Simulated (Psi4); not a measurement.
# wB97M-V/6-31G(d) (spherical functions) run of C3H6S (propylene sulfide)

What is the energy change on altering one bond length of C3H6S (propylene sulfide) at wB97M-V/6-31G* (spherical functions)? 

The calculation is run with Psi4 1.11.

2 further runs of the same task are left out: 2 set aside as unsound or not needed.

**The experiment to reproduce.**

NIST CCCBDB quotes, for the gas: dipole moment 1.95 D.

The results are compared with them further down.

## 1. Starting point

C3H6S has 10 atoms, charge 0, and is taken as a singlet. SMILES: `CC1CS1`. Geometry: relaxed at PBE0-D4/def2-TZVP.

Bond lengths: C1–C2 1.500 Å, C2–C3 1.478 Å, C2–S4 1.812 Å, C3–S4 1.804 Å, C1–H5 1.092 Å, C1–H6 1.092 Å, C1–H7 1.095 Å, C2–H8 1.087 Å, C3–H9 1.085 Å, C3–H10 1.084 Å. Some angles: C1–C2–C3 120.3°, C1–C2–S4 118.6°, C3–C2–S4 65.6°, C2–C3–S4 66.2°, C2–S4–C3 48.2°, C1–C2–H8 115.2°, C3–C2–H8 115.5°, S4–C2–H8 112.5°, C2–C1–H5 111.2°, C2–C1–H6 110.6°.

## 2. The energy at wB97M-V/6-31G(d) (spherical functions)

File c3h6s.in:

```
memory 2200 MB

molecule molecule1 {
  C     -0.771860     0.975470     0.157190
  C      0.084710    -0.040410    -0.537730
  C      0.907840    -0.984260     0.246900
  S     -0.485520    -1.759240    -0.597550
  H     -1.605710     1.286790    -0.474650
  H     -1.181030     0.564280     1.081900
  H     -0.181470     1.864830     0.400890
  H      0.518080     0.286930    -1.478850
  H      0.825740    -0.939040     1.328110
  H      1.889220    -1.255360    -0.126220
  symmetry c1
  no_reorient
  no_com
}

set basis 6-31G*
set puream true
set e_convergence 1e-09
set d_convergence 1e-08
set scf_type pk
set dft_radial_points 99
set dft_spherical_points 590

e, wfn = energy("wb97m-v", return_wfn=True)
```

Run with:

```console
$ psi4 c3h6s.in c3h6s.out -n 1
```

c3h6s.out:

```text
Psi4 1.11 release

   => Loading Basis Set <=

    Name: 6-31G*
    Role: ORBITAL
    Keyword: BASIS

         ---------------------------------------------------------
                                   SCF
                              RKS Reference
                        1 Threads,   2098 MiB Core
         ---------------------------------------------------------

  ==> Geometry <==

    Molecular point group: c1
    Full point group: C1

    Geometry (in Angstrom), charge = 0, multiplicity = 1:

       Center              X                  Y                   Z               Mass
    ------------   -----------------  -----------------  -----------------  -----------------
         C           -0.771860000000     0.975470000000     0.157190000000    12.000000000000
         C            0.084710000000    -0.040410000000    -0.537730000000    12.000000000000
         C            0.907840000000    -0.984260000000     0.246900000000    12.000000000000
         S           -0.485520000000    -1.759240000000    -0.597550000000    31.972071174400
         H           -1.605710000000     1.286790000000    -0.474650000000     1.007825032230
         H           -1.181030000000     0.564280000000     1.081900000000     1.007825032230
         H           -0.181470000000     1.864830000000     0.400890000000     1.007825032230
         H            0.518080000000     0.286930000000    -1.478850000000     1.007825032230
         H            0.825740000000    -0.939040000000     1.328110000000     1.007825032230
         H            1.889220000000    -1.255360000000    -0.126220000000     1.007825032230

  Running in c1 symmetry.

  Rotational constants: A =      0.36763  B =      0.11356  C =      0.09616 [cm^-1]
  Rotational constants: A =  11021.30928  B =   3404.53846  C =   2882.77095 [MHz]
  Nuclear repulsion =  161.000948939061118

  Charge       = 0
  Multiplicity = 1
  Electrons    = 40
  Nalpha       = 20
  Nbeta        = 20

  ==> Algorithm <==

  SCF Algorithm Type is PK.
  DIIS enabled.
  MOM disabled.
  Fractional occupation disabled.
  Guess Type is SAD.
  Energy threshold   = 1.00e-09
  Density threshold  = 1.00e-08
  Integral threshold = 1.00e-12

  ==> Primary Basis <==

  Basis Set: 6-31G*
    Blend: 6-31G*
    Number of shells: 38
    Number of basis functions: 72
    Number of Cartesian functions: 76
    Spherical Harmonics?: true
    Max angular momentum: 2

  ==> DFT Potential <==

   => LibXC <=

    Version 7.1.2

   => Composite Functional: WB97M-V <=

    wB97M-V Hyb-GGA Exchange-Correlation Functional

    Deriv               =              1
    GGA                 =           TRUE
    Meta                =           TRUE

    Exchange Hybrid     =           TRUE
    MP2 Hybrid          =          FALSE

   => Exchange-Correlation Functionals <=

    1.0000   wB97M-V exchange-correlation functional

   => Exact (HF) Exchange <=

    0.8500            HF,LR [omega = 0.3000]
    0.1500               HF

   => LibXC Density Thresholds  <==

    XC_HYB_MGGA_XC_WB97M_V:  1.00E-13

   => VV10 Non-Local Parameters <=

    VV10 B              =     6.0000E+00
    VV10 C              =     1.0000E-02

   => Molecular Quadrature <=

    Radial Scheme          =       TREUTLER
    Pruning Scheme         =           NONE
    Nuclear Scheme         =       TREUTLER

    Blocking Scheme        =         OCTREE
    BS radius alpha        =              1
    Pruning alpha          =              1
    Radial Points          =             99
    Spherical Points       =            590
    Total Points           =         547358
    Total Blocks           =           3862
    Max Points             =            256
    Max Functions          =             71
    Weights Tolerance      =       1.00E-15

  ==> Integral Setup <==

  Using in-core PK algorithm.
   Calculation information:
      Number of atoms:                  10
      Number of AO shells:              38
      Number of primitives:             96
      Number of atomic orbitals:        76
      Number of basis functions:        72

      Integral cutoff                 1.00e-12
      Number of threads:                 1

  Performing in-core PK
  Using 10363518 doubles for integral storage.
  We computed 265736 shell quartets total.
  Whereas there are 274911 unique shell quartets.

  Computing range-separated integrals for PK
  We computed 265736 wK shell quartets total.
  Whereas there are 274911 wK unique shell quartets.

  ==> DiskJK: Disk-Based J/K Matrices <==

    J tasked:                  Yes
    K tasked:                  Yes
    wK tasked:                 Yes
    Omega:               3.000E-01
    Memory [MiB]:              205
    Schwarz Cutoff:          1E-12

  Cached 50.0% of DFT collocation blocks in 1.229 [GiB].

  Minimum eigenvalue in the overlap matrix is 5.8727300890E-03.
  Reciprocal condition number of the overlap matrix is 1.0898976798E-03.
    Using symmetric orthogonalization.

  ==> Pre-Iterations <==

  SCF Guess: Superposition of Atomic Densities via on-the-fly atomic UHF (no occupation information).

   -------------------------
    Irrep   Nso     Nmo
   -------------------------
     A         72      72
   -------------------------
    Total      72      72
   -------------------------

  ==> Iterations <==

                        Total Energy        Delta E     RMS |[F,P]|

   @RKS iter SAD:  -515.62097423552552   -5.15621e+02   0.00000e+00
   @RKS iter   1:  -515.89251253003727   -2.71538e-01   5.71747e-03 ADIIS/DIIS
   @RKS iter   2:  -515.94865723297551   -5.61447e-02   3.96790e-03 ADIIS/DIIS
   @RKS iter   3:  -515.98941079950237   -4.07536e-02   5.88557e-04 ADIIS/DIIS
   @RKS iter   4:  -515.99039631165556   -9.85512e-04   2.09982e-04 ADIIS/DIIS
   @RKS iter   5:  -515.99053799427486   -1.41683e-04   4.91111e-05 DIIS
   @RKS iter   6:  -515.99054533408776   -7.33981e-06   7.90534e-06 DIIS
   @RKS iter   7:  -515.99054558497221   -2.50884e-07   2.87954e-06 DIIS
   @RKS iter   8:  -515.99054561804758   -3.30754e-08   5.77209e-07 DIIS
   @RKS iter   9:  -515.99054562050605   -2.45848e-09   2.61228e-07 DIIS
   @RKS iter  10:  -515.99054562095330   -4.47244e-10   9.69924e-08 DIIS
   @RKS iter  11:  -515.99054562104072   -8.74252e-11   2.57991e-08 DIIS
   @RKS iter  12:  -515.99054562105130   -1.05729e-11   8.37732e-09 DIIS
  Energy and wave function converged.

  ==> Post-Iterations <==

   Electrons on quadrature grid:
      Ntotal   =   39.9999963858 ; deviation = -3.614e-06

    Orbital Energies [Eh]
    ---------------------

    Doubly Occupied:

       1A    -89.164371     2A    -10.395655     3A    -10.385173
       4A    -10.349180     5A     -8.099446     6A     -6.010055
       7A     -6.006805     8A     -5.999560     9A     -0.995783
      10A     -0.844364    11A     -0.730698    12A     -0.693421
      13A     -0.596589    14A     -0.545765    15A     -0.522662
      16A     -0.492548    17A     -0.467575    18A     -0.404142
      19A     -0.389122    20A     -0.313917

    Virtual:

      21A      0.103704    22A      0.156284    23A      0.190251
      24A      0.204138    25A      0.220145    26A      0.247728
      27A      0.253967    28A      0.263612    29A      0.322127
      30A      0.360938    31A      0.426564    32A      0.457528
      33A      0.497504    34A      0.510832    35A      0.579999
      36A      0.593520    37A      0.646645    38A      0.663448
      39A      0.680591    40A      0.754060    41A      0.788319
      42A      0.800836    43A      0.823534    44A      0.910271
      45A      0.947935    46A      0.959015    47A      0.961915
      48A      0.990404    49A      1.001343    50A      1.040641
      51A      1.048200    52A      1.066211    53A      1.112853
      54A      1.141125    55A      1.248374    56A      1.359486
      57A      1.497277    58A      1.604221    59A      1.808701
      60A      1.832591    61A      1.955168    62A      1.974957
      63A      2.031578    64A      2.126096    65A      2.240210
      66A      2.265625    67A      2.293001    68A      2.400801
      69A      2.477741    70A      2.479988    71A      2.717350
      72A      2.749631

    Final Occupation by Irrep:
              A
    DOCC [    20 ]
    NA   [    20 ]
    NB   [    20 ]

  @RKS Final Energy:  -515.99054562105130

   => Energetics <=

    Nuclear Repulsion Energy =            161.0009489390611179
    One-Electron Energy =               -1026.8668038127493674
    Two-Electron Energy =                 382.2796025843075540
    DFT Exchange-Correlation Energy =     -32.5622646861025018
    Empirical Dispersion Energy =           0.0000000000000000
    VV10 Nonlocal Energy =                  0.1579713544319032
    Total Energy =                       -515.9905456210512966

Computation Completed

Properties will be evaluated at   0.000000,   0.000000,   0.000000 [a0]

Properties computed using the SCF density matrix

 Multipole Moments:

 ------------------------------------------------------------------------------------
     Multipole            Electronic (a.u.)      Nuclear  (a.u.)        Total (a.u.)
 ------------------------------------------------------------------------------------

 L = 1.  Multiply by 2.5417464519 to convert [e a0] to [Debye]
 Dipole X            :         12.1142786          -11.6772791            0.4369995
 Dipole Y            :         51.0326294          -50.3321184            0.7005110
 Dipole Z            :         18.4281826          -18.2008216            0.2273610
 Magnitude           :                                                    0.8563745

 ------------------------------------------------------------------------------------

	total time  =        143 seconds =       2.38 minutes

    Psi4 run time: 0:02:23.53
```

Wall time 2.4 min (1 thread of AMD EPYC 9R45 (Zen 5), shared host); peak memory 1.6 GiB.

## 3. The distorted shape

File c3h6s_ase.py:

```python
import numpy as np
from ase.calculators.psi4 import Psi4
from ase import Atoms

mol = Atoms(['C', 'C', 'C', 'S', 'H', 'H', 'H', 'H', 'H', 'H'], positions=[
    [-0.948959, 0.708688, 0.084087],
    [-0.092389, -0.307192, -0.610833],
    [0.730741, -1.251042, 0.173797],
    [-0.662619, -2.026022, -0.670653],
    [-1.782809, 1.020008, -0.547753],
    [-1.358129, 0.297498, 1.008797],
    [-0.181470, 1.864830, 0.400890],
    [0.340981, 0.020148, -1.551953],
    [0.648641, -1.205822, 1.255007],
    [1.712121, -1.522142, -0.199323],
])
calc = Psi4(atoms=mol, method='wb97m-v', basis='6-31G*', memory='2200MB', num_threads=1, charge=0, multiplicity=1, label='psi4-calc')
calc.psi4.set_options({'puream': True, 'e_convergence': 1e-09, 'd_convergence': 1e-08, 'scf_type': 'pk', 'dft_radial_points': 99, 'dft_spherical_points': 590})
mol.calc = calc

print(f'energy: {mol.get_potential_energy():.6f} eV')
```

Run with:

```console
$ python c3h6s_ase.py
```

psi4-calc.dat:

```text
=> Loading Basis Set <=

    Name: 6-31G*
    Role: ORBITAL
    Keyword: BASIS

         ---------------------------------------------------------
                                   SCF
                              RKS Reference
                        1 Threads,   2098 MiB Core
         ---------------------------------------------------------

  ==> Geometry <==

    Molecular point group: c1
    Full point group: C1

    Geometry (in Angstrom), charge = 0, multiplicity = 1:

       Center              X                  Y                   Z               Mass
    ------------   -----------------  -----------------  -----------------  -----------------
         C           -0.603938124538     1.715083884113     0.426012989310    12.000000000000
         C            0.252631875462     0.699203884113    -0.268907010690    12.000000000000
         C            1.075761875462    -0.244646115887     0.515722989310    12.000000000000
         S           -0.317598124538    -1.019626115887    -0.328727010690    31.972071174400
         H           -1.437788124538     2.026403884113    -0.205827010690     1.007825032230
         H           -1.013108124538     1.303893884113     1.350722989310     1.007825032230
         H            0.163550875462     2.871225884113     0.742815989310     1.007825032230
         H            0.686001875462     1.026543884113    -1.210027010690     1.007825032230
         H            0.993661875462    -0.199426115887     1.596932989310     1.007825032230
         H            2.057141875462    -0.515746115887     0.142602989310     1.007825032230

  Running in c1 symmetry.

  Rotational constants: A =      0.39354  B =      0.16112  C =      0.13119 [cm^-1]
  Rotational constants: A =  11798.09586  B =   4830.13623  C =   3932.91943 [MHz]
  Nuclear repulsion =  159.838452494314055

  Charge       = 0
  Multiplicity = 1
  Electrons    = 40
  Nalpha       = 20
  Nbeta        = 20

  ==> Algorithm <==

  SCF Algorithm Type is PK.
  DIIS enabled.
  MOM disabled.
  Fractional occupation disabled.
  Guess Type is SAD.
  Energy threshold   = 1.00e-09
  Density threshold  = 1.00e-08
  Integral threshold = 1.00e-12

  ==> Primary Basis <==

  Basis Set: 6-31G*
    Blend: 6-31G*
    Number of shells: 38
    Number of basis functions: 72
    Number of Cartesian functions: 76
    Spherical Harmonics?: true
    Max angular momentum: 2

  ==> DFT Potential <==

   => LibXC <=

    Version 7.1.2

   => Composite Functional: WB97M-V <=

    wB97M-V Hyb-GGA Exchange-Correlation Functional

    Deriv               =              1
    GGA                 =           TRUE
    Meta                =           TRUE

    Exchange Hybrid     =           TRUE
    MP2 Hybrid          =          FALSE

   => Exchange-Correlation Functionals <=

    1.0000   wB97M-V exchange-correlation functional

   => Exact (HF) Exchange <=

    0.8500            HF,LR [omega = 0.3000]
    0.1500               HF

   => LibXC Density Thresholds  <==

    XC_HYB_MGGA_XC_WB97M_V:  1.00E-13

   => VV10 Non-Local Parameters <=

    VV10 B              =     6.0000E+00
    VV10 C              =     1.0000E-02

   => Molecular Quadrature <=

    Radial Scheme          =       TREUTLER
    Pruning Scheme         =           NONE
    Nuclear Scheme         =       TREUTLER

    Blocking Scheme        =         OCTREE
    BS radius alpha        =              1
    Pruning alpha          =              1
    Radial Points          =             99
    Spherical Points       =            590
    Total Points           =         547984
    Total Blocks           =           3894
    Max Points             =            256
    Max Functions          =             71
    Weights Tolerance      =       1.00E-15

  ==> Integral Setup <==

  Using in-core PK algorithm.
   Calculation information:
      Number of atoms:                  10
      Number of AO shells:              38
      Number of primitives:             96
      Number of atomic orbitals:        76
      Number of basis functions:        72

      Integral cutoff                 1.00e-12
      Number of threads:                 1

  Performing in-core PK
  Using 10363518 doubles for integral storage.
  We computed 265058 shell quartets total.
  Whereas there are 274911 unique shell quartets.

  Computing range-separated integrals for PK
  We computed 265058 wK shell quartets total.
  Whereas there are 274911 wK unique shell quartets.

  ==> DiskJK: Disk-Based J/K Matrices <==

    J tasked:                  Yes
    K tasked:                  Yes
    wK tasked:                 Yes
    Omega:               3.000E-01
    Memory [MiB]:              205
    Schwarz Cutoff:          1E-12

  Cached 50.0% of DFT collocation blocks in 1.230 [GiB].

  Minimum eigenvalue in the overlap matrix is 5.9420510121E-03.
  Reciprocal condition number of the overlap matrix is 1.1149041999E-03.
    Using symmetric orthogonalization.

  ==> Pre-Iterations <==

  SCF Guess: Superposition of Atomic Densities via on-the-fly atomic UHF (no occupation information).

   -------------------------
    Irrep   Nso     Nmo
   -------------------------
     A         72      72
   -------------------------
    Total      72      72
   -------------------------

  ==> Iterations <==

                        Total Energy        Delta E     RMS |[F,P]|

   @RKS iter SAD:  -515.47138573783536   -5.15471e+02   0.00000e+00
   @RKS iter   1:  -515.85201893420015   -3.80633e-01   5.60782e-03 DIIS/ADIIS
   @RKS iter   2:  -515.90383538335118   -5.18164e-02   4.24519e-03 DIIS/ADIIS
   @RKS iter   3:  -515.95260908022897   -4.87737e-02   5.58131e-04 DIIS/ADIIS
   @RKS iter   4:  -515.95352519489109   -9.16115e-04   2.13105e-04 DIIS/ADIIS
   @RKS iter   5:  -515.95367298130554   -1.47786e-04   5.67498e-05 DIIS
   @RKS iter   6:  -515.95368243937003   -9.45806e-06   9.53100e-06 DIIS
   @RKS iter   7:  -515.95368277464456   -3.35275e-07   3.58318e-06 DIIS
   @RKS iter   8:  -515.95368282459617   -4.99516e-08   8.15257e-07 DIIS
   @RKS iter   9:  -515.95368282790128   -3.30510e-09   3.49307e-07 DIIS
   @RKS iter  10:  -515.95368282860034   -6.99060e-10   9.37041e-08 DIIS
   @RKS iter  11:  -515.95368282866457   -6.42331e-11   1.91766e-08 DIIS
   @RKS iter  12:  -515.95368282866775   -3.18323e-12   4.52514e-09 DIIS
  Energy and wave function converged.

  ==> Post-Iterations <==

   Electrons on quadrature grid:
      Ntotal   =   39.9999972338 ; deviation = -2.766e-06

    Orbital Energies [Eh]
    ---------------------

    Doubly Occupied:

       1A    -89.168486     2A    -10.398947     3A    -10.387283
       4A    -10.379425     5A     -8.103502     6A     -6.014068
       7A     -6.010901     8A     -6.003619     9A     -0.998405
      10A     -0.834489    11A     -0.732987    12A     -0.692223
      13A     -0.596326    14A     -0.547636    15A     -0.502090
      16A     -0.477426    17A     -0.470145    18A     -0.406956
      19A     -0.382336    20A     -0.317124

    Virtual:

      21A      0.093785    22A      0.142244    23A      0.155246
      24A      0.195066    25A      0.207403    26A      0.238984
      27A      0.248701    28A      0.258548    29A      0.320287
      30A      0.361804    31A      0.425267    32A      0.455094
      33A      0.496375    34A      0.509497    35A      0.577483
      36A      0.590129    37A      0.645296    38A      0.657439
      39A      0.703097    40A      0.752226    41A      0.775454
      42A      0.789630    43A      0.819827    44A      0.885120
      45A      0.912494    46A      0.950726    47A      0.957882
      48A      0.975447    49A      0.992166    50A      1.022237
      51A      1.041407    52A      1.064409    53A      1.109019
      54A      1.135075    55A      1.240328    56A      1.328059
      57A      1.496625    58A      1.600575    59A      1.797926
      60A      1.816637    61A      1.944081    62A      1.968720
      63A      2.007619    64A      2.087720    65A      2.168589
      66A      2.263034    67A      2.267708    68A      2.357612
      69A      2.469827    70A      2.477879    71A      2.713820
      72A      2.745856

    Final Occupation by Irrep:
              A
    DOCC [    20 ]
    NA   [    20 ]
    NB   [    20 ]

  @RKS Final Energy:  -515.95368282866775

   => Energetics <=

    Nuclear Repulsion Energy =            159.8384524943140548
    One-Electron Energy =               -1024.4756491584557807
    Two-Electron Energy =                 381.0154081039609082
    DFT Exchange-Correlation Energy =     -32.4897248497473754
    Empirical Dispersion Energy =           0.0000000000000000
    VV10 Nonlocal Energy =                  0.1578305812604454
    Total Energy =                       -515.9536828286677519

Computation Completed

Properties will be evaluated at   0.000000,   0.000000,   0.000000 [a0]

Properties computed using the SCF density matrix

 Multipole Moments:

 ------------------------------------------------------------------------------------
     Multipole            Electronic (a.u.)      Nuclear  (a.u.)        Total (a.u.)
 ------------------------------------------------------------------------------------

 L = 1.  Multiply by 2.5417464519 to convert [e a0] to [Debye]
 Dipole X            :         -0.9546776            1.3504437            0.3957661
 Dipole Y            :         -5.5222231            6.0787337            0.5565106
 Dipole Z            :         -2.0678815            2.2573961            0.1895146
 Magnitude           :                                                    0.7086964

 ------------------------------------------------------------------------------------

	total time  =        142 seconds =       2.37 minutes
```

On the terminal:

```text
energy: -14039.814834 eV
```

It took 2.4 min on 1 thread of AMD EPYC 9R45 (Zen 5), shared host; peak memory 1.6 GiB.

## 4. What came out

Level: wB97M-V/6-31G* (spherical functions).

| quantity | value |
| --- | --- |
| first shape: total energy | -515.99055 Eh |
| first shape: dipole moment | 2.18 D |
| first shape: HOMO energy | -8.54 eV |
| first shape: LUMO energy | 2.82 eV |
| first shape: HOMO–LUMO gap | 11.36 eV |
| distorted shape: total energy | -515.95368 Eh |
| distorted shape: dipole moment | 1.80 D |
| distorted shape: HOMO energy | -8.63 eV |
| distorted shape: LUMO energy | 2.55 eV |
| distorted shape: HOMO–LUMO gap | 11.18 eV |
| energy change with the C1–H7 bond stretched from 1.095 to 1.423 Å | 1.003 eV |

With the C1–H7 bond stretched from 1.095 to 1.423 Å the energy rises by 1.00 eV (97 kJ/mol). The first shape isn't relaxed at this level, so the change isn't measured from a minimum. The measured dipole moment is 1.95 D (NIST CCCBDB); the computed value is 0.23 D (12 %) too high.
